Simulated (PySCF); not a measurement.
# H₂O₂: electronic structure in real space, part 3 of 4

For H₂O₂, the scripts below measure its response to a uniform field, compute its lowest excited states, see where an electron leaves and enters, analyse its density (charges, bond critical points, surface potential) and localise its valence orbitals.

PySCF 2.14.0; Gaussian basis, gas phase. The steps go on from the part before.

## Step 6: Removing and adding an electron (M06-2X/def2-svpd)

input.py reads:

```python
import numpy as np
from pyscf import gto, scf, dft
from pyscf.scf import atom_ks, atom_hf
from scipy.linalg import block_diag

def solve(mol, dm0=None, hcore=None):
    mf = (dft.UKS if mol.spin else dft.RKS)(mol, xc='m062x')
    mf.grids.level = 3
    mf = mf.density_fit(auxbasis='def2-universal-jkfit')
    mf.conv_tol, mf.max_cycle = 1e-8, 80
    if hcore is not None:
        mf.get_hcore = lambda *args: hcore
    mf.kernel(dm0)
    if not mf.converged:
        mf = mf.newton().run(mf.mo_coeff, mf.mo_occ, max_cycle=30)
    assert mf.converged, 'SCF not converged'
    return mf

mol = gto.M(atom='''
O      0.69567     0.14419     0.00000
O     -0.69567    -0.14419     0.00000
H      1.08532    -0.73937     0.00000
H     -1.08532     0.73937     0.00000
''', basis='def2-svpd', charge=0, spin=0, verbose=4)
mf = solve(mol)
out = dict(e0=mf.e_tot, dm0=mf.make_rdm1(), c=mf.mo_coeff, occ=mf.mo_occ, eps=mf.mo_energy)
for name, dq, spin in [('cation', 1, 1), ('anion', -1, 1)]:
    ion = mol.copy().set(charge=mol.charge + dq, spin=spin).build()
    mi = solve(ion)
    if spin and dq > 0 and mol.nao < 130:
        c, _, stable, _ = mi.stability(return_status=True)
        if not stable:
            mi = solve(ion, mi.make_rdm1(c, mi.mo_occ))
    print(name, 'vertical energy change / eV', (mi.e_tot - mf.e_tot) * 27.211386)
    out.update({'e_' + name: mi.e_tot, 'dm_' + name: mi.make_rdm1(), 's2_' + name: mi.spin_square()[0], 'eps_' + name: mi.mo_energy, 'occ_' + name: mi.mo_occ})
# spherically averaged free atoms, for the promolecule
atm = atom_ks.get_atm_nrks(mol, xc='m062x')
pro = block_diag(*[(atm[a[0]][2] * atm[a[0]][3]) @ atm[a[0]][2].T for a in mol._atom])
np.savez('result.npz', pro=pro, **out)
```

Started as:

```bash
> OMP_NUM_THREADS=1 python input.py
```

Log:

```text
[ENV] PYSCF_TMPDIR <dir>
[ENV] PYSCF_MAX_MEMORY 1650
[INPUT] verbose = 4
[INPUT] num. atoms = 4
[INPUT] num. electrons = 18
[INPUT] charge = 0
[INPUT] spin (= nelec alpha-beta = 2S) = 0
[INPUT] symmetry False subgroup None
[INPUT] Mole.unit = angstrom
[INPUT] Symbol           X                Y                Z      unit          X                Y                Z       unit  Magmom
[INPUT]  1 O      0.695670000000   0.144190000000   0.000000000000 AA    1.314625773076   0.272479609901   0.000000000000 Bohr   0.0
[INPUT]  2 O     -0.695670000000  -0.144190000000   0.000000000000 AA   -1.314625773076  -0.272479609901   0.000000000000 Bohr   0.0
[INPUT]  3 H      1.085320000000  -0.739370000000   0.000000000000 AA    2.050957557513  -1.397206804720   0.000000000000 Bohr   0.0
[INPUT]  4 H     -1.085320000000   0.739370000000   0.000000000000 AA   -2.050957557513   1.397206804720   0.000000000000 Bohr   0.0

nuclear repulsion = 37.3132049992515
number of shells = 26
number of NR pGTOs = 86
number of NR cGTOs = 62
basis = def2-svpd
ecp = {}

******** <class 'pyscf.df.df_jk.DFRKS'> ********
method = DFRKS
initial guess = minao
damping factor = 0
level_shift factor = 0
DIIS = <class 'pyscf.scf.diis.CDIIS'>
diis_start_cycle = 1
diis_space = 8
diis_damp = 0
SCF conv_tol = 1e-08
SCF conv_tol_grad = None
SCF max_cycles = 80
direct_scf = False
XC library pyscf.dft.libxc version 7.0.0
    S. Lehtola, C. Steigemann, M. J.T. Oliveira, and M. A.L. Marques.,  SoftwareX 7, 1–5 (2018)
XC functionals = m062x
    Y. Zhao and D. G. Truhlar.,  Theor. Chem. Acc. 120, 215 (2008)
    Y. Zhao and D. G. Truhlar.,  Theor. Chem. Acc. 120, 215 (2008)
radial grids:
    Treutler-Ahlrichs [JCP 102, 346 (1995); DOI:10.1063/1.469408] (M4) radial grids

becke partition: Becke, JCP 88, 2547 (1988); DOI:10.1063/1.454033
pruning grids: <function nwchem_prune at 0xfd298183b600>
grids dens level: 3
symmetrized grids: False
atomic radii adjust function: <function treutler_atomic_radii_adjust at 0xfd2981870540>
small_rho_cutoff = 0
Set gradient conv threshold to 0.0001
Initial guess from minao.
tot grids = 47784
******** <class 'pyscf.df.df.DF'> ********
auxbasis = def2-universal-jkfit
init E= -151.401602810367
[... the frontier-level lines of each cycle are left out ...]
cycle= 1 E= -151.34953871668  delta_E= 0.0521  |g|= 0.365  |ddm|= 1.86
cycle= 2 E= -151.36592323902  delta_E= -0.0164  |g|= 0.237  |ddm|= 0.593
cycle= 3 E= -151.375784897239  delta_E= -0.00986  |g|= 0.0528  |ddm|= 0.217
cycle= 4 E= -151.376289401659  delta_E= -0.000505  |g|= 0.00404  |ddm|= 0.0376
cycle= 5 E= -151.376293705575  delta_E= -4.3e-06  |g|= 0.000755  |ddm|= 0.0043
cycle= 6 E= -151.37629385234  delta_E= -1.47e-07  |g|= 0.000107  |ddm|= 0.000927
cycle= 7 E= -151.376293858553  delta_E= -6.21e-09  |g|= 1.36e-05  |ddm|= 0.000225
Extra cycle  E= -151.376293858682  delta_E= -1.28e-10  |g|= 4.22e-06  |ddm|= 2.46e-05
converged SCF energy = -151.376293858682

******** <class 'pyscf.df.df_jk.DFUKS'> ********
method = DFUKS
initial guess = minao
damping factor = 0
level_shift factor = 0
DIIS = <class 'pyscf.scf.diis.CDIIS'>
diis_start_cycle = 1
diis_space = 8
diis_damp = 0
SCF conv_tol = 1e-08
SCF conv_tol_grad = None
SCF max_cycles = 80
direct_scf = False
number electrons alpha = 9  beta = 8
XC library pyscf.dft.libxc version 7.0.0
    S. Lehtola, C. Steigemann, M. J.T. Oliveira, and M. A.L. Marques.,  SoftwareX 7, 1–5 (2018)
XC functionals = m062x
    Y. Zhao and D. G. Truhlar.,  Theor. Chem. Acc. 120, 215 (2008)
    Y. Zhao and D. G. Truhlar.,  Theor. Chem. Acc. 120, 215 (2008)
radial grids:
    Treutler-Ahlrichs [JCP 102, 346 (1995); DOI:10.1063/1.469408] (M4) radial grids

becke partition: Becke, JCP 88, 2547 (1988); DOI:10.1063/1.454033
pruning grids: <function nwchem_prune at 0xfd298183b600>
grids dens level: 3
symmetrized grids: False
atomic radii adjust function: <function treutler_atomic_radii_adjust at 0xfd2981870540>
small_rho_cutoff = 0
Set gradient conv threshold to 0.0001
tot grids = 47784
******** <class 'pyscf.df.df.DF'> ********
auxbasis = def2-universal-jkfit
init E= -151.401602810367


cycle= 1 E= -150.923210870893  delta_E= 0.478  |g|= 0.318  |ddm|= 1.35
cycle= 2 E= -150.957464257326  delta_E= -0.0343  |g|= 0.185  |ddm|= 0.364
cycle= 3 E= -150.969544622914  delta_E= -0.0121  |g|= 0.0256  |ddm|= 0.14
cycle= 4 E= -150.969841764555  delta_E= -0.000297  |g|= 0.00569  |ddm|= 0.0256
cycle= 5 E= -150.96986367635  delta_E= -2.19e-05  |g|= 0.00132  |ddm|= 0.00647
cycle= 6 E= -150.969865163146  delta_E= -1.49e-06  |g|= 0.000335  |ddm|= 0.0018
cycle= 7 E= -150.969865274763  delta_E= -1.12e-07  |g|= 8.08e-05  |ddm|= 0.00049
cycle= 8 E= -150.969865284345  delta_E= -9.58e-09  |g|= 1.02e-05  |ddm|= 0.000173
Extra cycle  E= -150.969865284478  delta_E= -1.32e-10  |g|= 4.08e-06  |ddm|= 1.62e-05
converged SCF energy = -150.969865284478  <S^2> = 0.75602336  2S+1 = 2.0060143
uhf_internal: lowest eigs of H = [0.2079645  0.25265409 0.43927998]
<class 'pyscf.df.df_jk.DFUKS'> wavefunction is stable in the internal stability analysis
cation vertical energy change / eV 11.059484814097004

******** <class 'pyscf.df.df_jk.DFUKS'> ********
method = DFUKS
initial guess = minao
damping factor = 0
level_shift factor = 0
DIIS = <class 'pyscf.scf.diis.CDIIS'>
diis_start_cycle = 1
diis_space = 8
diis_damp = 0
SCF conv_tol = 1e-08
SCF conv_tol_grad = None
SCF max_cycles = 80
direct_scf = False
number electrons alpha = 10  beta = 9
XC library pyscf.dft.libxc version 7.0.0
    S. Lehtola, C. Steigemann, M. J.T. Oliveira, and M. A.L. Marques.,  SoftwareX 7, 1–5 (2018)
XC functionals = m062x
    Y. Zhao and D. G. Truhlar.,  Theor. Chem. Acc. 120, 215 (2008)
    Y. Zhao and D. G. Truhlar.,  Theor. Chem. Acc. 120, 215 (2008)
radial grids:
    Treutler-Ahlrichs [JCP 102, 346 (1995); DOI:10.1063/1.469408] (M4) radial grids

becke partition: Becke, JCP 88, 2547 (1988); DOI:10.1063/1.454033
pruning grids: <function nwchem_prune at 0xfd298183b600>
grids dens level: 3
symmetrized grids: False
atomic radii adjust function: <function treutler_atomic_radii_adjust at 0xfd2981870540>
small_rho_cutoff = 0
Set gradient conv threshold to 0.0001
tot grids = 47784
******** <class 'pyscf.df.df.DF'> ********
auxbasis = def2-universal-jkfit
init E= -151.401602810367


cycle= 1 E= -151.096781185045  delta_E= 0.305  |g|= 0.587  |ddm|= 3.42
cycle= 2 E= -150.751166091104  delta_E= 0.346  |g|= 1.14  |ddm|= 34.9
cycle= 3 E= -151.284596897503  delta_E= -0.533  |g|= 0.0812  |ddm|= 21.4
cycle= 4 E= -151.29146063517  delta_E= -0.00686  |g|= 0.0763  |ddm|=  6.5


cycle= 5 E= -151.295470317436  delta_E= -0.00401  |g|= 0.0421  |ddm|= 1.31


cycle= 6 E= -151.298036147629  delta_E= -0.00257  |g|= 0.00631  |ddm|= 1.76
cycle= 7 E= -151.298290623565  delta_E= -0.000254  |g|= 0.00328  |ddm|= 2.17
cycle= 8 E= -151.298363749761  delta_E= -7.31e-05  |g|= 0.0014  |ddm|= 1.82
cycle= 9 E= -151.298389782172  delta_E= -2.6e-05  |g|= 0.000591  |ddm|= 1.55
cycle= 10 E= -151.298396362889  delta_E= -6.58e-06  |g|= 0.000185  |ddm|= 1.02
cycle= 11 E= -151.29839675698  delta_E= -3.94e-07  |g|= 9.77e-05  |ddm|= 0.269
cycle= 12 E= -151.298396764227  delta_E= -7.25e-09  |g|= 2.24e-05  |ddm|= 0.0211
Extra cycle  E= -151.298396764536  delta_E= -3.09e-10  |g|= 2.13e-05  |ddm|= 0.00156
converged SCF energy = -151.298396764536  <S^2> = 0.75141038  2S+1 = 2.0014099
anion vertical energy change / eV 2.1196878970877444
Spherically averaged atomic KS for {'H', 'O'}

******** <class 'pyscf.scf.atom_ks.AtomSphAverageRKS'> ********
method = AtomSphAverageRKS
initial guess = vsap
damping factor = 0
level_shift factor = 0
diis_start_cycle = 1
diis_space = 12
SCF conv_tol = 1e-09
SCF conv_tol_grad = None
SCF max_cycles = 50
direct_scf = True
direct_scf_tol = 1e-13
XC library pyscf.dft.libxc version 7.0.0
    S. Lehtola, C. Steigemann, M. J.T. Oliveira, and M. A.L. Marques.,  SoftwareX 7, 1–5 (2018)
XC functionals = m062x
    Y. Zhao and D. G. Truhlar.,  Theor. Chem. Acc. 120, 215 (2008)
    Y. Zhao and D. G. Truhlar.,  Theor. Chem. Acc. 120, 215 (2008)
radial grids:
    Treutler-Ahlrichs [JCP 102, 346 (1995); DOI:10.1063/1.469408] (M4) radial grids

becke partition: Becke, JCP 88, 2547 (1988); DOI:10.1063/1.454033
pruning grids: <function nwchem_prune at 0xfd298183b600>
grids dens level: 3
symmetrized grids: False
atomic radii adjust function: <function treutler_atomic_radii_adjust at 0xfd2981870540>
User specified grid scheme (100, 434)
small_rho_cutoff = 0
Set gradient conv threshold to 3.16228e-05
tot grids = 24752
init E= -37.4006985899506
cycle= 1 E= -37.4031911760792  delta_E= -0.00249  |g|=    0  |ddm|= 0.137
cycle= 2 E= -37.4033847630339  delta_E= -0.000194  |g|=    0  |ddm|= 0.0561
cycle= 3 E= -37.4037754135216  delta_E= -0.000391  |g|=    0  |ddm|= 0.0304
cycle= 4 E= -37.4037774428843  delta_E= -2.03e-06  |g|=    0  |ddm|= 0.0059
cycle= 5 E= -37.4037816538983  delta_E= -4.21e-06  |g|=    0  |ddm|= 0.00312
cycle= 6 E= -37.4037816719229  delta_E= -1.8e-08  |g|=    0  |ddm|= 0.000565
cycle= 7 E= -37.403781710045  delta_E= -3.81e-08  |g|=    0  |ddm|= 0.000296
cycle= 8 E= -37.4037817101944  delta_E= -1.49e-10  |g|=    0  |ddm|= 5.2e-05
Extra cycle  E= -37.4037817102945  delta_E= -1e-10  |g|=    0  |ddm|= 4.46e-05
Atomic HF for atom  O  converged. SCF energy = -37.4037817102945

******** <class 'pyscf.scf.atom_ks.AtomSphAverageRKS'> ********
method = AtomSphAverageRKS
initial guess = vsap
damping factor = 0
level_shift factor = 0
diis_start_cycle = 1
diis_space = 12
SCF conv_tol = 1e-09
SCF conv_tol_grad = None
SCF max_cycles = 50
direct_scf = True
direct_scf_tol = 1e-13
XC library pyscf.dft.libxc version 7.0.0
    S. Lehtola, C. Steigemann, M. J.T. Oliveira, and M. A.L. Marques.,  SoftwareX 7, 1–5 (2018)
XC functionals = m062x
    Y. Zhao and D. G. Truhlar.,  Theor. Chem. Acc. 120, 215 (2008)
    Y. Zhao and D. G. Truhlar.,  Theor. Chem. Acc. 120, 215 (2008)
radial grids:
    Treutler-Ahlrichs [JCP 102, 346 (1995); DOI:10.1063/1.469408] (M4) radial grids

becke partition: Becke, JCP 88, 2547 (1988); DOI:10.1063/1.454033
pruning grids: <function nwchem_prune at 0xfd298183b600>
grids dens level: 3
symmetrized grids: False
atomic radii adjust function: <function treutler_atomic_radii_adjust at 0xfd2981870540>
User specified grid scheme (100, 434)
small_rho_cutoff = 0
Set gradient conv threshold to 3.16228e-05
tot grids = 26240
init E= 36.9054292198012
cycle= 1 E= 36.899692854475  delta_E= -0.00574  |g|=    0  |ddm|= 0.192
cycle= 2 E= 36.8996038388931  delta_E= -8.9e-05  |g|=    0  |ddm|= 0.0225
cycle= 3 E= 36.8996033295298  delta_E= -5.09e-07  |g|=    0  |ddm|= 0.00171
cycle= 4 E= 36.8996033262257  delta_E= -3.3e-09  |g|=    0  |ddm|= 0.000138
cycle= 5 E= 36.8996033262088  delta_E= -1.69e-11  |g|=    0  |ddm|= 5.53e-06
Extra cycle  E= 36.8996033262044  delta_E= -4.47e-12  |g|=    0  |ddm|= 5.07e-06
Atomic HF for atom  H  converged. SCF energy = 36.8996033262044
```

It took 47 s on 1 thread of Arm Neoverse V2, shared host; peak memory 0.33 GiB.

## Step 7: Analysis of result.npz

Fukui function at fixed geometry.

f⁻ (Hirshfeld-condensed), largest first: O1 and O2 (0.38 each) and H3 and H4 (0.12 each); the vertical ionisation energy is 11.06 eV. Orbital relaxation makes it negative in places (0.15 e in all).

```tsv
atom	f⁻	charge
O1	+0.38	−0.18
O2	+0.38	−0.18
H3	+0.12	+0.18
H4	+0.12	+0.18
```

[end of part 3 of 4]
